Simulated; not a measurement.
Total density of states per atom from the unnamed program at the r²SCAN+D4 level (PAW), in 0.25 eV bins, energy from the Fermi level:

```
E (eV) | states/eV/atom
    -7.85 | ### 0.11
    -7.60 | ### 0.11
    -7.35 | ###### 0.19
    -7.10 | ########## 0.31
    -6.85 | ############# 0.40
    -6.60 | ############### 0.50
    -6.35 | ################# 0.55
    -6.10 | ###################### 0.70
    -5.85 | ############### 0.50
    -5.60 | ############ 0.37
    -5.35 | ########### 0.35
    -5.10 | ########### 0.37
    -4.85 | ############### 0.49
    -4.60 | #################### 0.64
    -4.35 | ################### 0.61
    -4.10 | ###################### 0.70
    -3.85 | #################### 0.65
    -3.60 | ############# 0.41
    -3.35 | ############ 0.38
    -3.10 | ############# 0.43
    -2.85 | ############## 0.46
    -2.60 | ############### 0.49
    -2.35 | ################## 0.58
    -2.10 | ######################## 0.77
    -1.85 | ################## 0.59
    -1.60 | ############ 0.38
    -1.35 | ######## 0.25
    -1.10 | #### 0.12
    -0.85 | ## 0.05
    -0.60 | # 0.04
    -0.35 | # 0.02
    -0.10 |  0.00
     0.15 |  0.01
     0.40 | #### 0.11
     0.65 | ############ 0.38
     0.90 | ############# 0.43
     1.15 | ############## 0.44
     1.40 | ################# 0.55
     1.65 | ####################### 0.74
     1.90 | ####################### 0.76
     2.15 | ############################## 0.97
     2.40 | ######################### 0.81
     2.65 | ########################## 0.84
     2.90 | ################### 0.63
     3.15 | ################### 0.63
     3.40 | ################### 0.63
     3.65 | ################### 0.61
     3.90 | ############### 0.47
     4.15 | ################ 0.51
     4.40 | ############# 0.44
     4.65 | ############### 0.48
     4.90 | ################# 0.53
```

Q: Which compound is it?
A. Ag, fcc (Cu type)
B. Os, hcp (Mg type)
C. Mo, bcc (W type)
D. P, black phosphorus

A: D, P, black phosphorus. Within 0.5 eV of the Fermi level: P 3p 78 %, P 3s 15 %, outside the projected shells 8 %. Projections are on Löwdin-orthogonalised atomic valence shells; empty p or d shells of many metals are not among them.

Space group Cmce (black phosphorus). The r²SCAN+D4 relaxation kept the symmetry of its start; of distortions, only those at the zone centre were tested. The measured gap is 0.35 eV (temperature not stated; as given in arXiv:1807.05623), which this level misses.

Potentials: the later of the program's two PAW sets.
